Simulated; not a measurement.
For fcc Au, PBEsol+SOC (PAW) gives:

- equilibrium lattice constant a: 4.072 Å
- bulk modulus: 182 GPa

Task: What does r²SCAN (PAW) give for the same quantities?

Result: 
- lattice constant a: 4.125 Å (goes up by 1.3 %)
- bulk modulus: 154 GPa (decreases by 15 %)

For comparison: lattice constant a 4.062 Å (measured, static lattice: zero-point anharmonic expansion removed; as tabulated in Mejia-Rodriguez and Trickey (2018), arXiv:1807.09216); bulk modulus 182 GPa (measured, 0 K value with the zero-point phonon effect removed, our sources range from 175 to 182; as tabulated in Mejia-Rodriguez and Trickey (2018), arXiv:1807.09216).

Changes are worked out from the printed values.

Unless a cell is named, each level is at its own relaxed cell (PBEsol+SOC 16.88, r²SCAN 17.54 Å³/atom).

Levels without +SOC leave out spin–orbit coupling, which shifts energies and cells of such heavy elements.

The program's density-functional and Hartree–Fock values are scalar-relativistic unless marked +SOC, with PAW data made under PBE.
